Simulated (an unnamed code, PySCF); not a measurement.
## Rock-salt MgO, bulk modulus B0

Reference value: 170 GPa (measured, 0 K value with the zero-point phonon effect removed; as tabulated in Mejia-Rodriguez and Trickey (2018), arXiv:1807.09216).

Q: What do LDA, PBE, r²SCAN, Hartree–Fock, MP2 give, and how far is each from the reference?

A: 
```json
[
 {"level (code)": "LDA (unnamed code)", "value (GPa)": "172", "cell (Å³/atom)": "9.00", "error (%)": "+1.2"},
 {"level (code)": "PBE (unnamed code)", "value (GPa)": "149", "cell (Å³/atom)": "9.62", "error (%)": "-12.4"},
 {"level (code)": "r²SCAN (unnamed code)", "value (GPa)": "167", "cell (Å³/atom)": "9.29", "error (%)": "-1.8"},
 {"level (code)": "Hartree–Fock (PySCF)", "value (GPa)": "183 ± 5", "cell (Å³/atom)": "9.14", "error (%)": "+7.6"},
 {"level (code)": "MP2 (PySCF)", "value (GPa)": "152 ± 5", "cell (Å³/atom)": "9.57", "error (%)": "-10.6"}
]
```

Once the reference is moved by up to 1.9 % (a margin picked here for doubts on the reference and the settings) and values within 1.7 % count as equal, the nearest can be LDA (+1.2 %) or r²SCAN (-1.8 %). With the bars on the computed values also counted, the farthest can be PBE (-12.4 %), MP2 (-10.6 %) or Hartree–Fock (+7.6 %). Within 5 %: LDA, r²SCAN.

A ± on a computed value is a rough bar: the spread of its extrapolation, a floor set from checks against published values, or a statistical error. Each level is taken at its own relaxed cell. Cutoffs differ between the levels. The unnamed code's density-functional values are scalar-relativistic, with PAW data made under PBE. PySCF's Hartree–Fock and MP2 values carry an all-electron, non-relativistic correction, and MP2 leaves the Mg 2s and 2p shells uncorrelated.

Differences are worked out from the printed values.

The unnamed code is a program for electronic structure.
